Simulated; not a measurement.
# Data sheet: YAu (DFT)

YAu:
```cif
data_AuY
_chemical_formula_sum 'Y1 Au1'
_space_group_name_H-M_alt 'Pm-3m'
_space_group_IT_number 221
_space_group_name_Hall '-P 4 2 3'
_cell_length_a 3.51436
_cell_length_b 3.51436
_cell_length_c 3.51436
_cell_angle_alpha 90.000
_cell_angle_beta 90.000
_cell_angle_gamma 90.000
loop_
_atom_site_label
_atom_site_type_symbol
_atom_site_symmetry_multiplicity
_atom_site_Wyckoff_symbol
_atom_site_fract_x
_atom_site_fract_y
_atom_site_fract_z
_atom_site_occupancy
Y1 Y 1 b 0.50000 0.50000 0.50000 1
Au1 Au 1 a 0.00000 0.00000 0.00000 1
```

Space group Pm-3m (No. 221), CsCl type; conventional cell a = 3.5144 Å, b = 3.5144 Å, c = 3.5144 Å, α = 90.00°, β = 90.00°, γ = 90.00°.

Method: LDA in a plane-wave PAW code. Geometry: relaxed at this level of theory. Other levels are named where they apply.

**Cell and energy**

```yaml
volume_per_atom: 21.70 Å³
density: 10.94 g/cm³
Formation energy from the elements (no fitted shifts): -0.90 eV/atom
```

**Electronic structure**

```yaml
electronic_character: metallic (no gap)
Density of states at the Fermi level: 0.59 states/eV per atom (mean over ±0.08 eV)
```

**Mechanics**

```yaml
Bulk modulus (Birch–Murnaghan fit): 105 GPa
Pressure derivative B′: 4.4
Elastic constants (relaxed ions, GPa): C11 = 144, C12 = 85.0, C44 = 38.8
mechanical_stability: stable (all eigenvalues of C positive)
hill_bulk_and_shear_moduli: 105 and 34.7 GPa
Young's modulus: 93.7 GPa
Poisson's ratio: 0.35
debye_temperature_from_the_elastic_constants: 214 K
```

**Phonons**

```yaml
highest_zone_centre_frequency: 110 cm⁻¹
zone_centre_stability: no imaginary mode at Γ
```

Measured values beside these (the calculation is for a static lattice, so differences also hold thermal and zero-point effects unless the basis says static lattice):

| quantity | measured | LDA | basis and source |
|---|---|---|---|
| ΔH_f (eV/atom) | -0.82 | -0.90 | room temperature; 298 K; as given in Amanda Wang, Ryan Kingsbury, Matthew McDermott et al., Scientific Reports (2021), doi:10.1038/s41598-021-94550-5 |

The first step of the workflow began from a Materials Project structure, measured or hypothetical; the Crystallography Open Database files this formula in space group No. 221, but the cells were not matched. Whether it is the stable phase at ambient conditions was not checked. Symmetry was held in the LDA relaxation. No spin polarisation was allowed. As this level gives no gap, shear constants depend on the k-mesh and smearing (Fermi–Dirac, 0.1 eV here). As this level gives no gap, phonon frequencies hold no LO–TO term and depend on the k-mesh and smearing (Fermi–Dirac, 0.1 eV here). The references are the lowest solids computed at this level, not always the standard phases. Spin–orbit coupling is left out wherever it is not named.

Potentials: the later of the program's two PAW sets.
